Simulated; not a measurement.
# The cluster CoSi3: the relaxed shape and its frontier levels

Aim: characterise the cluster CoSi3 as a doublet: its structure, frontier levels and distribution of charge and spin.

The runs use an electronic-structure code, Gaussian basis; UKS PBE0-D4/def2-TZVP.

Levels to be run: a search for the lowest solution at PBE0-D4/def2-SVP; a single point at PBE0-D4/def2-TZVP.

2 further runs of the same task are left out: 2 set aside as unsound or not needed. Runs told in other sessions of the task aren't counted.

**1. The structure**

The doublet was relaxed beforehand with PBE-D4/def2-SVP. At that level it is the lowest of the isomers that a small search found.

4 atoms, charge 0, spin multiplicity 2.

Atoms are counted from 1 here; the program's logs count them from 0.

Bond lengths: Co1–Si2 2.154 Å, Co1–Si3 2.415 Å, Co1–Si4 2.154 Å, Si2–Si3 2.256 Å, Si3–Si4 2.256 Å. Angles: Si2–Co1–Si3 58.8°, Si2–Co1–Si4 117.7°, Si3–Co1–Si4 58.8°, Co1–Si2–Si3 66.4°, Co1–Si3–Si2 54.8°, Co1–Si3–Si4 54.8°, Si2–Si3–Si4 109.6°, Co1–Si4–Si3 66.4°.

No spin-orbit coupling is included.

Bonds by kind at the end (by distance):

| bond | count | shortest (Å) | longest (Å) |
| --- | --- | --- | --- |
| Co–Si | 3 | 2.154 | 2.415 |
| Si–Si | 2 | 2.256 | 2.256 |

**2. Searching for the lowest solution, PBE0-D4/def2-SVP**

start.molden holds the orbitals of an earlier run on this state, given as this run's starting guess.

File in.yaml:

```yaml
crystal:
  periodic: [false, false, false]
  atoms:
    - {symbol: Co, position_ang: [0.841738, -0.689325, 0.405626]}
    - {symbol: Si, position_ang: [-1.109144, -1.472087, -0.066795]}
    - {symbol: Si, position_ang: [-0.909155, 0.744548, -0.438323]}
    - {symbol: Si, position_ang: [1.176552, 1.416863, 0.099492]}
basis:
  gaussian: {orbitals: def2-SVP, initial_orbitals: start.molden}
magnetization: {spin_polarized: true, initial_magnetization: 1}
hamiltonian: {xc: pbe0, dispersion: d4}
output: {orbitals: {seedname: orbitals}}
```

Run with:

```bash
> dft run in.yaml --threads 4 --pin off --events-out ev --progress --plain --max-ram 3916MiB
```

The program printed:

```text
Functional definition: PBE0
  name "PBE0"
  cite "Adamo & Barone, J. Chem. Phys. 110, 6158 (1999) doi:10.1063/1.478522"
  cite "Perdew, Burke & Ernzerhof, Phys. Rev. Lett. 77, 3865 (1996) doi:10.1103/PhysRevLett.77.3865"
  parent pbe
  parameter a = 0.25
  parameter kappa = 0.804
  parameter beta = 0.06672455060314922
  exchange = (1 - a)*pbe_x(kappa = kappa, mu = beta*pi^2/3) + a*exact_x
  correlation = pbe_c(beta = beta)
830 factors; integrals over basis functions are off by at most 1.1e-3 eV
mean field evaluation 1: about -61194.2538 eV, gradient 5.9e1 eV
mean field evaluation 2: about -61205.9736 eV, gradient 1.9e1 eV
mean field evaluation 4: about -61224.1170 eV, gradient 1.5e1 eV
mean field evaluation 8: about -61228.0219 eV, gradient 5.1e0 eV
mean field evaluation 16: about -61228.4388 eV, gradient 2.2e-1 eV
mean field evaluation 32: about -60520.9140 eV, gradient 2.7e2 eV
mean field evaluation 64: about -61228.4879 eV, gradient 1.8e-4 eV
mean field -61228.48789466 eV, -2250.1054279692 hartree, gradient 3.8e-6 eV, S^2 1.166632; 7 other end points of the search recorded, 0 dependent functions left out
reference -61228.48792234 eV, -2250.1054289864 hartree; 35, 34 occupied and 50, 51 virtual orbitals, 830 factors
Total energy: -61228.67624027 eV, -2250.1123495425 hartree
```

Wall time 10 s (4 threads of Arm Neoverse V1, shared host).

HOMO -6.09 eV, LUMO -3.18 eV (over both spins); ⟨S²⟩ 1.167 (pure: 0.75). Doubts: spin contamination.

**3. Single point, PBE0-D4/def2-TZVP**

in.yaml, as its differences from that of step 2:

```diff
@@ -8,5 +8,6 @@
 basis:
-  gaussian: {orbitals: def2-SVP, initial_orbitals: start.molden}
+  gaussian: {orbitals: def2-TZVP, initial_orbitals: start.molden}
 magnetization: {spin_polarized: true, initial_magnetization: 1}
 hamiltonian: {xc: pbe0, dispersion: d4}
+scf: {omitted_lower_state_checks: [starts]}
 output: {orbitals: {seedname: orbitals}}
```

Launched as before.

The program printed:

```text
Functional definition: PBE0
  name "PBE0"
  cite "Adamo & Barone, J. Chem. Phys. 110, 6158 (1999) doi:10.1063/1.478522"
  cite "Perdew, Burke & Ernzerhof, Phys. Rev. Lett. 77, 3865 (1996) doi:10.1103/PhysRevLett.77.3865"
  parent pbe
  parameter a = 0.25
  parameter kappa = 0.804
  parameter beta = 0.06672455060314922
  exchange = (1 - a)*pbe_x(kappa = kappa, mu = beta*pi^2/3) + a*exact_x
  correlation = pbe_c(beta = beta)
these checks for a lower state are left out or cut short: starts
1339 factors; their error is unknown
mean field evaluation 1: about -61239.4843 eV, gradient 9.1e1 eV
mean field evaluation 2: about -61241.7008 eV, gradient 3.7e0 eV
mean field evaluation 4: about -61241.8513 eV, gradient 2.7e-2 eV
mean field evaluation 8: about -61242.0862 eV, gradient 1.5e-5 eV
mean field -61242.08620202 eV, -2250.6051565473 hartree, gradient 5.6e-6 eV, S^2 1.071126; 0 other end points of the search recorded, 0 dependent functions left out
reference -61242.08622745 eV, -2250.6051574818 hartree; 35, 34 occupied and 121, 122 virtual orbitals, 1339 factors
Total energy: -61242.27454538 eV, -2250.6120780379 hartree
Checks for a lower state left out: starts
```

Wall time 13 s (4 threads of Arm Neoverse V1, shared host); peak memory 0.87 GiB.

From the report: HOMO -6.08 eV, LUMO -3.18 eV (over both spins); ⟨S²⟩ 1.071 (pure: 0.75). Doubts: spin contamination.

Mulliken charges, from this run's orbitals:

| atom | value (e) |
| --- | --- |
| Co1 | 0.24 |
| Si2 | -0.11 |
| Si3 | -0.03 |
| Si4 | -0.11 |

Mulliken spin populations:

| atom | value (e) |
| --- | --- |
| Co1 | 1.61 |
| Si2 | -0.25 |
| Si3 | -0.12 |
| Si4 | -0.25 |

Largest Mayer bond orders: Si2–Si3 1.37; Si3–Si4 1.37; Co1–Si2 1.18; Co1–Si4 1.18; Co1–Si3 0.71; Si2–Si4 0.52.

Orbitals, density, ELF and potential are computed afterwards from the orbital file.

Frontier orbitals at PBE0-D4/def2-TZVP (alpha spin), with the share of their density that lies nearest to each atom:

| orbital | energy (eV) | lies on |
| --- | --- | --- |
| HOMO-1 | -6.41 | Si2, Si3, Si4 about 31 % each; Co1 6 % |
| HOMO | -6.08 | Si3 40 %; Si2, Si4 about 22 % each; Co1 17 % |
| LUMO | -3.18 | Co1 40 %; Si3 35 %; Si2, Si4 about 12 % each |

ELF in a plane through or near 4 of the atoms.

Values, 10 rows by 14 columns:
```
0.00 0.00 0.00 0.00 0.00 0.02 0.04 0.06 0.03 0.00 0.00 0.00 0.00 0.00
0.00 0.00 0.00 0.01 0.08 0.41 0.64 0.69 0.54 0.17 0.03 0.00 0.00 0.00
0.01 0.01 0.05 0.17 0.42 0.81 0.87 0.79 0.86 0.61 0.26 0.09 0.02 0.00
0.01 0.21 0.50 0.59 0.68 0.86 0.23 0.83 0.51 0.78 0.62 0.56 0.37 0.03
0.10 0.80 0.92 0.45 0.21 0.71 0.39 0.14 0.71 0.20 0.16 0.92 0.89 0.39
0.18 0.89 0.96 0.24 0.76 0.28 0.42 0.30 0.53 0.64 0.68 0.92 0.94 0.58
0.06 0.75 0.92 0.90 0.72 0.40 0.62 0.63 0.31 0.75 0.81 0.94 0.88 0.29
0.00 0.20 0.57 0.69 0.54 0.14 0.29 0.50 0.13 0.37 0.64 0.67 0.40 0.02
0.00 0.00 0.02 0.07 0.07 0.03 0.03 0.04 0.03 0.05 0.08 0.03 0.01 0.00
0.00 0.00 0.00 0.00 0.00 0.00 0.00 0.00 0.00 0.00 0.00 0.00 0.00 0.00
```
The map spans 8.9 Å across and 7.7 Å up, centred on the molecule. Atoms in the plane (x, y in Å): Co1 (0.0, -1.2), Si2 (1.8, 0.0), Si3 (0.0, 1.3), Si4 (-1.8, 0.0).

On the surface of density 0.002 e/bohr³ the electrostatic potential runs from -0.55 V near Si3 to 3.19 V near Co1.

The spin density lies nearest to Co1 71 %; Si2, Si3, Si4 about 10 % each (beta excess).

**4. Results**

| quantity | value |
| --- | --- |
| point group | C2v |
| near neighbours of the metal | Si 2.15, Si 2.42, Si 2.15 Å |
| HOMO, LUMO at PBE0-D4/def2-TZVP (over both spins) | -6.08, -3.18 eV |
| ⟨S²⟩ | 1.071 |
| charge on the metal (Mulliken, PBE0-D4/def2-TZVP) | +0.24 e |
| spin on the metal (Mulliken) | 1.61 |

The metal has 3 near neighbours by the distance rule, from 2.15 to 2.42 Å. Of 1 unpaired electron, 1.61 sit on the metal by Mulliken's count, more than all: the ligands carry opposite spin. No usable vibrations, so a minimum isn't proven. The alpha HOMO lies nearest to Si3 40 %; Si2, Si4 about 22 % each and the alpha LUMO to Co1 40 %; Si3 35 %. Doubts on the single point: spin contamination. Whether this spin is the lowest isn't tested here.
